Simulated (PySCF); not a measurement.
**Computed and published core binding energies of `CCl`**

What was measured (core binding energies): Cl 2p3/2 of Cl2 206.07 eV [1]; C 1s of C1 292.43 eV [2]; C 1s of C1 292.43 eV [3]; Cl 1s of Cl2 (atom 2) 2828.40 eV [4]. Sources and the comparison follow the method.

Species: CH₃Cl.
SMILES with atom numbers: `[CH3:1][Cl:2]`

The calculation used delta-SCF UKS SCAN, pcX-2 on the ionised atom, pcseg-1 elsewhere, spin-free X2C (PySCF 2.14.0). Each binding energy is the total energy of the core-ionised species, with the hole localised on one atom, minus that of the ground state; both are solved self-consistently, so orbital relaxation is included.

```csv
atom,environment,level,this calculation (eV),reference (eV),difference (eV),source
Cl2,alkyl chlorine,Cl 2p3/2,206.27,206.07,+0.20,[1]
C1,sp3 C–Cl carbon,C 1s,292.64,292.43,+0.21,[2]
C1,sp3 C–Cl carbon,C 1s,292.64,292.43,+0.21,[3]
Cl2,alkyl chlorine,Cl 1s,2828.88,2828.40,+0.48,[4]
```

[1] measured, gas; Jolly, Perry, The calculation of atomic charges by an electronegativity equalization procedure, LBL-2565 (Inorg. Chem. 1974, 13, 2686) Note: scanned preprint of 1974; its energy scale lies about 0.1-0.2 eV below the 1984 compilation (compare Si(CH3)4 105.82 with 105.96).
[2] measured, gas; Wang, Chong, Molecules 2025, 30, 2887 (The role of exchange energy in modeling core-electron binding energies of strongly polar bonds) Note: vertical.
[3] measured, gas; Thomas, Saethre, Boerve, Bozek, Huttula, Kukk, J. Phys. Chem. A 2004, 108, 4983 (carbon 1s photoelectron spectroscopy of halomethanes) Note: vertical.
[4] measured, gas; Cunha, Hait, Kang, Mao, Head-Gordon, J. Phys. Chem. Lett. 2022, 13, 3438 (arXiv:2111.08405)

How far is it from the measured entries?

Over the 3 different measured values (3 distinct lines) the mean signed difference is +0.30 eV, the mean unsigned one 0.30 eV and the largest 0.48 eV. The calculation is vertical and has no vibrational structure, and measured positions depend on the energy calibration.

Spin–orbit coupling isn't in the SCF: each 2p doublet comes from a relaxed spin-free hole plus a matrix of the shell (mean-field spin–orbit coupling and the ground-state 2p splitting), with 2p3/2 averaged over its two sublevels. 2p1/2 minus 2p3/2 (ligand field included): Cl 1.65 eV. Isolated species at its PBE0-D3(BJ)/def2-SVP geometry, gas phase.

Timing: the PySCF run behind this (5 atoms in its input) took 3.4 s on one thread of Arm Neoverse V1, with a peak memory of 0.39 GiB. The host was shared with other jobs, which can slow a run.
